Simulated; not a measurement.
Computed properties of SnO$_{2}$

SnO$_{2}$:
```
CELL_PARAMETERS angstrom
      4.76854     0.00000     0.00000
      0.00000     4.76854     0.00000
      0.00000     0.00000     3.21139
ATOMIC_POSITIONS crystal
  Sn 0.00000 0.00000 0.00000
  Sn 0.50000 0.50000 0.50000
  O  0.80630 0.80630 0.50000
  O  0.19370 0.19370 0.50000
  O  0.30630 0.69370 0.00000
  O  0.69370 0.30630 0.00000
```

Space group P4_2/mnm (No. 136), rutile; conventional cell a = 4.769 Å, b = 4.769 Å, c = 3.211 Å, α = 90.00°, β = 90.00°, γ = 90.00°.

Method: DFT-PBEsol with PAW potentials. The cell and atoms are relaxed at this level. Other levels are named where they apply.

### Cell and energy

```
Item                                                          Result
-----------------------------------------------------  -------------
Volume per atom                                             12.17 Å³
Density                                                   6.85 g/cm³
Formation energy from the elements (no fitted shifts)  -1.68 eV/atom
```

### Electronic structure

```
Quantity                                                                          Result
------------------------------------------------  --------------------------------------
Band gap                                                                0.92 eV (direct)
Valence-band maximum                                                                at Γ
Conduction-band minimum                                                             at Γ
Electron effective mass                           0.17, 0.19, 0.19 mₑ (principal values)
Electron effective mass with spin–orbit coupling  0.17, 0.19, 0.19 mₑ (principal values)
Hole effective mass                                  1.3, 1.3, 1.7 mₑ (principal values)
Hole effective mass with spin–orbit coupling         1.3, 1.3, 1.7 mₑ (principal values)
HSE06 gap on the PBEsol cell                                                     2.76 eV
Gap with spin–orbit coupling                                                     0.93 eV
```

### Mechanics

```
Quantity                                                                                                  Value
--------------------------------------------  -----------------------------------------------------------------
Bulk modulus (Birch–Murnaghan fit)                                                                      184 GPa
Pressure derivative B′                                                                                      5.4
Elastic constants (relaxed ions, GPa)         C11 = 229, C12 = 161, C13 = 143, C33 = 404, C44 = 89.4, C66 = 191
Mechanical stability                                                     stable (all eigenvalues of C positive)
Hill bulk and shear moduli                                                                     191 and 88.2 GPa
Young's modulus                                                                                         229 GPa
Poisson's ratio                                                                                            0.30
Debye temperature from the elastic constants                                                              519 K
```

### Dielectric response

```
Item                                                                         Result
--------------------------------------------------------  -------------------------
Electronic dielectric constant ε∞ (DFPT)                  4.60 (xx = yy), 4.91 (zz)
Static dielectric constant ε0 (ions relaxed, cell fixed)  13.5 (xx = yy), 10.4 (zz)
Born charges (a third of the trace)                             Sn +4.27, O -2.14 e
```

### Phonons

```
Property                                                                  Result
--------------------------------------------------  ----------------------------
Highest zone-centre frequency (without LO–TO term)                     732 cm^-1
Zone-centre stability                                     no imaginary mode at Γ
Dynamical stability on the path                     stable (no imaginary branch)
Zero-point energy                                                  68.5 meV/atom
Vibrational entropy at 300 K                             18.7 J/(K·mol of atoms)
```

Measured values beside these (the calculation is for a static lattice, so differences also hold thermal and zero-point effects unless the basis says static lattice):

| quantity | measured | PBEsol | basis and source |
|---|---|---|---|
| a (Å) | 4.737 | 4.769 | room temperature; as given in Zenji Hiroi, Progress in Solid State Chemistry (2015), arXiv:1503.02262 |
| c (Å) | 3.186 | 3.211 | room temperature; as given in Zenji Hiroi, Progress in Solid State Chemistry (2015), arXiv:1503.02262 |
| ε∞ | 4.06 | 4.70 | temperature not stated; as given in Jiangang He, Cesare Franchini, Journal of Physics Condensed Matter (2017), arXiv:1706.08159 |
| K_Hill (GPa) | 212 | 191 | temperature not stated; as given in Cormac Toher, Corey Oses, Jose J. Plata et al., Physical Review Materials (2017), arXiv:1611.05714 |
| C11 (GPa) | 262 | 229 | temperature not stated; as given in arXiv:1811.08464 |
| C12 (GPa) | 177 | 161 | temperature not stated; as given in arXiv:1811.08464 |
| C13 (GPa) | 156 | 143 | temperature not stated; as given in arXiv:1811.08464 |
| C33 (GPa) | 450 | 404 | temperature not stated; as given in arXiv:1811.08464 |
| C44 (GPa) | 103 | 89.4 | temperature not stated; as given in arXiv:1811.08464 |

The PBEsol relaxation kept the symmetry of its start. The references are the lowest solids computed at this level, not always the standard phases (solids in place of the gases). Spin–orbit coupling is left out wherever it is not named.

Potentials: the earlier of the program's two PAW sets. The files were generated under PBE; for other functionals the program regenerates the frozen cores, and for LDA and PBEsol the local potential too.
